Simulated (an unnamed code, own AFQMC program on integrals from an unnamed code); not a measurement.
# SiNH (singlet): AFQMC on the coupled-cluster ladder at angle N2–Si1–H3 = 140.0°, cc-pVDZ, part 2 of 2

unnamed code, Gaussian basis, and an in-house AFQMC program on its integrals; all values are calculated; cc-pVDZ, frozen cores.

### Step 14. CCSD(T) on UHF

File in.yaml:

```yaml
crystal:
  periodic: [false, false, false]
  atoms:
    - {symbol: Si, position_ang: [-0.184948, 0.000000, 0.442778]}
    - {symbol: N, position_ang: [0.347555, 0.000000, -1.020262]}
    - {symbol: H, position_ang: [0.323688, 0.000000, 1.840244]}
basis:
  gaussian: {orbitals: cc-pVDZ}
magnetization: {spin_polarized: true, initial_magnetization: 0}
correlation: {method: ccsd_t, electrons: outside_noble_gas, hamiltonian_folder: ham}
```

The run is started by

```
$ dft run in.yaml --threads 1 --pin off --events-out ev --progress --plain --max-ram 1382MiB
```

The log of the run, shortened:

```text
Functional definition: HF
  name "HF"
  cite "Fock, Z. Phys. 61, 126 (1930) doi:10.1007/BF01340294"
  parent pbe
[...]
363 factors; integrals over basis functions are off by at most 1.1e-3 eV
[...]
mean field -9356.36429382 eV, -343.8400458265 hartree, gradient 1.5e-6 eV, S^2 1.192629; 12 other end points of the search recorded, 0 dependent functions left out
determinant -9356.36429382 eV, -343.8400458265 hartree, with singles and doubles -9363.06010729 eV, -344.0861124328 hartree
determinant -9354.67122686 eV, -343.7778267633 hartree, with singles and doubles -9360.91349801 eV, -344.0072259968 hartree
determinant -9354.45255461 eV, -343.7697907062 hartree, with singles and doubles -9360.70272597 eV, -343.9994802671 hartree
determinant -9355.20852366 eV, -343.7975720564 hartree, with singles and doubles -9363.24294409 eV, -344.0928315612 hartree
6 core orbitals not correlated: weight in the atoms' cores, before any rotation towards them, 1.000 or more for the frozen orbitals, at most 0.000 for the correlated occupied ones
reference -9356.36429382 eV, -343.8400458265 hartree; 5, 5 occupied and 26, 26 virtual orbitals, 363 factors
second order -5.22470555 eV of doubles, -0.00000000 eV of singles
cycle   1  -6.70460726 eV  change   -8.8e-3 eV  update   1.4e-2
[...]
cycle  15  -6.82149577 eV  change    7.7e-6 eV  update   3.4e-6
perturbative correction -0.39304455 eV, -0.0144441207 hartree
WARN: the results are in doubt because among natural orbitals full CI differs from the method by -0.092 eV
Total energy: -9363.57883414 eV, -344.1051752930 hartree
In doubt: among natural orbitals full CI differs from the method by -0.092 eV
```

It took 2.8 s on 1 thread of AMD EPYC 9R14 (Zen 4), shared host.

From the report: ⟨S²⟩ of the determinant 1.193 (pure singlet: 0.00); correlation -7.2145 eV; T1 0.119; largest double amplitude 0.14. The determinant is far from a pure spin state, so its energy mixes those of several spin states (harmless only where they are near-degenerate, as at dissociation). The program marks this result as in doubt; its last lines say why.

This run also writes the integrals to the folder ham.

### Step 15. CCSDT(Q) on UHF

in.yaml: that of step 14 with these lines changed.

```diff
@@ -9,2 +9,2 @@
 magnetization: {spin_polarized: true, initial_magnetization: 0}
-correlation: {method: ccsd_t, electrons: outside_noble_gas, hamiltonian_folder: ham}
+correlation: {method: ccsdt_q, electrons: outside_noble_gas}
```

The command is unchanged.

The log of the run, shortened:

```text
Functional definition: HF
  name "HF"
  cite "Fock, Z. Phys. 61, 126 (1930) doi:10.1007/BF01340294"
  parent pbe
[...]
674 factors; integrals over basis functions are off by at most 1.5e-7 eV
[...]
mean field -9356.36438646 eV, -343.8400492309 hartree, gradient 1.5e-6 eV, S^2 1.192631; 12 other end points of the search recorded, 0 dependent functions left out
determinant -9356.36438646 eV, -343.8400492309 hartree, with singles and doubles -9363.06018730 eV, -344.0861153730 hartree
determinant -9354.67132490 eV, -343.7778303662 hartree, with singles and doubles -9360.91359323 eV, -344.0072294959 hartree
determinant -9354.45264959 eV, -343.7697941968 hartree, with singles and doubles -9360.70281584 eV, -343.9994835697 hartree
determinant -9355.20861358 eV, -343.7975753609 hartree, with singles and doubles -9363.24302190 eV, -344.0928344207 hartree
6 core orbitals not correlated: weight in the atoms' cores, before any rotation towards them, 1.000 or more for the frozen orbitals, at most 0.000 for the correlated occupied ones
reference -9356.36438646 eV, -343.8400492309 hartree; 5, 5 occupied and 26, 26 virtual orbitals, 674 factors
second order -5.22470980 eV of doubles, -0.00000000 eV of singles
cycle   1  -5.70267080 eV  change   -4.8e-1 eV  update   1.2e-1
[...]
cycle  29  -7.37368278 eV  change    7.6e-7 eV  update   4.5e-7
perturbative correction -0.10082455 eV, -0.0037052338 hartree
Total energy: -9363.83889379 eV, -344.1147323089 hartree
```

Run time: 14 s. Hardware: 1 thread of AMD EPYC 9R14 (Zen 4), shared host; peak memory 0.25 GiB.

From the report: ⟨S²⟩ of the determinant 1.193 (pure singlet: 0.00); correlation -7.4745 eV; T1 0.146; largest double amplitude 0.20. The determinant is far from a pure spin state, so its energy mixes those of several spin states (harmless only where they are near-degenerate, as at dissociation).

### Step 16. Phaseless AFQMC, single-determinant trial on UHF

It reads the integrals that the CCSD(T) run on this determinant wrote.

The run is started by

```
$ afqmc ham --method phaseless --trial hf --walkers 200 --populations 1 --least-time 40 --time-step 0.005 --steps-per-block 20 --equilibration-blocks 112 --max-blocks 600 --target-error 0.00114 --factor-cut 1e-05 --start spin_pure --seed 5615 --taylor-order 6
```

The log of the run:

```text
orbitals 31  electrons 5 5  factors 226 of 363
reference energy -343.84004583 Eh
CCSD correlation -0.25068445 Eh in 23 cycles, weight of the determinant in the CISD state 0.6215
energy of the start -343.862119 Eh
 block  time / (1/Eh)  mean weight  energy / Eh
     1     0.100  1.0007  -343.913858
     2     0.200  1.0021  -343.952653
     3     0.300  1.0018  -343.990396
     4     0.400  1.0007  -344.002842
     5     0.500  1.0011  -344.018813
     6     0.600  1.0008  -344.029028
     7     0.700  1.0015  -344.046432
     8     0.800  1.0008  -344.055905
     9     0.900  1.0020  -344.073922
    10     1.000  1.0007  -344.085270
    18     1.800  0.9998  -344.096884
    35     3.500  1.0007  -344.155914
    52     5.200  0.9991  -344.116297
    69     6.900  1.0003  -344.086469
    86     8.600  1.0009  -344.114660
   103    10.300  0.9991  -344.108680
   120    12.000  0.9999  -344.136808
   137    13.700  0.9999  -344.085962
   154    15.400  0.9991  -344.093560
   171    17.100  0.9997  -344.093919
   188    18.800  0.9991  -344.113448
   205    20.500  0.9975  -344.113003
   222    22.200  1.0015  -344.112647
   239    23.900  1.0010  -344.109749
   256    25.600  0.9980  -344.085865
   273    27.300  0.9985  -344.100705
   290    29.000  0.9997  -344.065570
   307    30.700  0.9990  -344.122854
   324    32.400  1.0015  -344.107102
   341    34.100  0.9989  -344.126075
   358    35.800  0.9996  -344.105337
   375    37.500  1.0016  -344.153954
   392    39.200  0.9993  -344.099814
   409    40.900  0.9987  -344.091622
   426    42.600  0.9996  -344.148486
   443    44.300  1.0004  -344.121423
   460    46.000  0.9990  -344.110067
   477    47.700  0.9987  -344.095041
   494    49.400  1.0008  -344.150609
   511    51.100  1.0008  -344.170893
   528    52.800  1.0004  -344.128667
   545    54.500  1.0004  -344.108788
   562    56.200  1.0001  -344.105763
   579    57.900  1.0004  -344.135659
   596    59.600  0.9996  -344.106683
   613    61.300  0.9998  -344.113801
   630    63.000  1.0007  -344.106811
   647    64.700  0.9994  -344.101449
   664    66.400  1.0022  -344.109598
   681    68.100  0.9999  -344.104330
   698    69.800  0.9995  -344.119944
blocks merged  error / Eh  count
     1  0.000729  600
     2  0.000961  300
     4  0.001250  150
     8  0.001561  75
    16  0.001859  37
    32  0.002297  18
    64  0.002415  9
energy -344.111738 +/- 0.002297 Eh
```

Energy -9363.7574 ± 0.0625 eV. Caveats: constraint bias not in the error; error above the target; large difference.

### Step 17. Free-projection AFQMC, CISD trial on UHF

It reads the integrals that the CCSD(T) run on this determinant wrote.

The run is started by

```
$ afqmc ham --method free --trial cisd --walkers 100 --time-step 0.03 --max-blocks 80 --target-error 0.00038 --factor-cut 1e-05 --seed 5507 --times 0,0.21,0.42,0.81,1.2,1.8,2.4,3 --taylor-order 8
```

The log of the run:

```text
orbitals 31  electrons 5 5  factors 226 of 363
reference energy -343.84004583 Eh
CCSD correlation -0.25068445 Eh in 23 cycles, weight of the determinant in the CISD state 0.6215
repeat  energy at the last time / Eh  error
    10  -344.109676  0.004574
    20  -344.110445  0.003315
    30  -344.108450  0.002483
    40  -344.109846  0.002106
    50  -344.109862  0.001999
    60  -344.109537  0.001724
    70  -344.109841  0.001556
    80  -344.110428  0.001489
time / (1/Eh)  energy / Eh  error  mean overlap
  0.00  -344.090816  0.000585  1.6095
  0.21  -344.098149  0.000708  1.5982
  0.42  -344.100759  0.000666  1.6090
  0.81  -344.105135  0.000788  1.6155
  1.20  -344.105833  0.000837  1.6429
  1.80  -344.108810  0.000876  1.6489
  2.40  -344.108169  0.001179  1.6892
  3.00  -344.110428  0.001489  1.6892
energy -344.110428 +/- 0.001489 Eh
```

Energy -9363.7218 ± 0.0405 eV. The run doesn't count as converged. Caveats: remainder of the start not in the error; start is not spin pure; error above the target; large difference.

### Step 18. All levels side by side

On the UHF determinant, counted from CCSDT(Q) (a yardstick, not exact):

```
                                                             level  energy (eV)  from CCSDT(Q) (meV)  statistical error (meV)
                                                                HF   -9356.3643              +7474.6                                  
                                                               MP2   -9361.5890              +2249.9                                  
                                                              CCSD   -9363.1858               +653.1                                  
                                                           CCSD(T)   -9363.5788               +260.1                                  
                                                          CCSDT(Q)   -9363.8389                  0.0                                  
Phaseless AFQMC, single-determinant trial, step 0.005, 200 walkers   -9363.7574                +81.5                     62.5
```

The functionals' totals stand on their own zeros and serve differences with other points: PBE -9374.365 eV; r2SCAN -9378.354 eV; PBE0 -9374.669 eV; B3LYP -9380.423 eV; wB97M-V -9378.781 eV; B2PLYP -9374.970 eV.

### Step 19. What came out

The summary covers parts 1 to 2.

| quantity | value |
| --- | --- |
| CCSD(T) on UHF from CCSDT(Q) | +260.1 meV |
| Phaseless AFQMC, single-determinant trial on UHF from CCSDT(Q) | +81.5 ± 62.5 meV |

**Reading.** Error bars are statistical and leave out the constraint, the time step and what remains of the start.
